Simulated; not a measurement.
We consider fcc Ag, described by BLYP (PAW).

Settings: plane-wave cutoff 520 eV, 24×24×24 k mesh, Fermi–Dirac smearing 0.05 eV, no spin polarisation, scalar-relativistic PAW data made under PBE.

Energies at three volumes about the minimum:

| V (Å³/atom) | E − E_lowest (meV/atom) |
|---|---|
| 18.879 | 1.78 |
| 19.264 | 0.00 |
| 19.649 | 1.54 |

Task: Fit a parabola by hand: where is the minimum, what lattice constant follows, and what is the bulk modulus?

Result: Slopes: (0.00 − 1.78)/(19.264 − 18.879) = -4.623 and (1.54 − 0.00)/(19.649 − 19.264) = 4.000 meV/Å³. Curvature E″ = 2 × (4.000 − (-4.623))/(19.649 − 18.879) = 22.397 meV/Å⁶. From the middle of the first interval, the slope vanishes at V0 = 19.0715 − (-4.623)/22.397 = 19.278 Å³/atom. B = V0 E″ = 19.278 × 22.397 meV/Å³ × 0.1602 GPa per meV/Å³ = 69.2 GPa. With 4 atoms in the cube, a = (4 × 19.278)^(1/3) = 4.256 Å. The full Birch–Murnaghan fit to all volumes gives V0 = 19.269 Å³/atom and B0 = 68.9 GPa.

Measured, for comparison: bulk modulus 110 GPa (corrected for temperature and zero-point phonon effects, our sources range from 104 to 111; as tabulated in Levämäki et al. (2014), arXiv:1402.3671); lattice constant a 4.062 Å (static lattice: zero-point anharmonic expansion removed, our sources range from 4.056 to 4.063; as tabulated in Mejia-Rodriguez and Trickey (2018), arXiv:1807.09216). Computed (rounded) less measured: bulk modulus -37 % (-34 % to -38 % over the range).

Note: the volume per atom is over a tenth larger than the measured lattice constant gives. Both are for fcc Ag, so this is an overestimate by the level used here.
